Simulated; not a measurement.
In PBEsol in a plane-wave PAW code, CdTe in the zinc blende structure (F-43m) relaxes to a = 6.489 Å. Te has 4 nearest neighbours from 2.81 Å (tetrahedral); Cd has 4 nearest neighbours from 2.81 Å (tetrahedral). Against the elements it lies at -0.38 eV/atom, with no fitted shifts.

It is gapped at this level: 0.65 eV (direct). The valence maximum lies at Γ and the conduction minimum at Γ. HSE06 on the same cell gives 1.62 eV. Gap from PBEsol with spin–orbit coupling: 0.38 eV. Electrons at the band edge weigh 0.055 mₑ (isotropic).

An equation-of-state fit gives a bulk modulus of 41.4 GPa. The relaxed-ion elastic constants in GPa are C11 = 52.9, C12 = 35.7, C44 = 19.8. The elastic constants imply a Debye temperature near 161 K. Perturbation theory gives ε∞ = 9.06. Born charges are Te -2.19, Cd +2.19 e.

Measured, for comparison: gap (eV) 1.63 [direct; static lattice; as given in Anna Miglio, Véronique Brousseau-Couture, Emile Godbout et al., npj Computational Materials (2020), arXiv:2011.12765] against 0.65 (0.38 with spin–orbit coupling); HSE06 1.62; a (Å) 6.480 [room temperature; as given in M J Lucero, T M Henderson, G E Scuseria, Journal of Physics Condensed Matter (2012), arXiv:1111.4515] against 6.489; B₀ (GPa) 43.7 [room temperature; as given in arXiv:2303.01780] against 41.4. The calculation is for a static lattice.

Symmetry was held in the PBEsol relaxation. The references are the lowest solids computed at this level, not always the standard phases. Scalar-relativistic: spin–orbit coupling is off unless named, which matters more the heavier the elements.

Potentials: the later of the program's two PAW sets.
